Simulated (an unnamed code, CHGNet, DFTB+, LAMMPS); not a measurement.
Ladder of methods for the vacancy formation energy of diamond-structure Si

Reference value: 3.6 eV (measured, not corrected to a static lattice, monovacancy; as tabulated in Garrity and Choudhary (2023), arXiv:2112.11585).

```tsv
level (code)	value (eV)	difference (eV)
COMB comb (LAMMPS)	3.70	+0.10
DFTB Si–O set cp2k-nonscc-sid (DFTB+)	3.85	+0.25
CHGNet 0.3.0	0.87	-2.73
LDA (unnamed code)	3.57	-0.030
PBE (unnamed code)	3.63	+0.030
r²SCAN (unnamed code)	4.08	+0.48
```

Leaving aside DFTB Si–O set cp2k-nonscc-sid (files made for compounds): Once the reference is moved by up to 0.20 eV (a margin picked here for doubts on the reference and the settings, and for temperature and zero-point motion) and values within 0.033 eV count as equal, the nearest can be PBE (+0.030 eV), LDA (-0.030 eV) or COMB comb (+0.10 eV). Farthest off among them: CHGNet 0.3.0 (-2.73 eV).

Sites in the supercell: COMB comb 216, DFTB Si–O set cp2k-nonscc-sid 64, CHGNet 0.3.0 64, LDA 64, PBE 64, r²SCAN 64. DFTB Si–O set cp2k-nonscc-sid: this tight-binding set is not self-consistent in the charges. LDA, PBE, r²SCAN: the vacancy was relaxed with its tetrahedral symmetry kept, so the Jahn–Teller distortion that would lower the energy is missing, and the cell size is not converged. The closeness of LDA and PBE to the measured value may therefore owe something to cancelling errors. Each level is taken at its own relaxed cell. The unnamed code's density-functional and Hartree–Fock values are scalar-relativistic unless marked +SOC, with PAW data made under PBE.

Empirical potentials (COMB comb) are fitted to chosen data: where that held the value shown, agreement is built in, and what lay outside the fit can be far off. Machine-learned potentials (CHGNet 0.3.0) are trained on DFT data, here mostly of crystals without vacancies: knowing the bulk solid doesn't make the vacancy right, as the miss shows.

Differences are worked out from the printed values.

The unnamed code is a quantum-chemistry and plane-wave program.
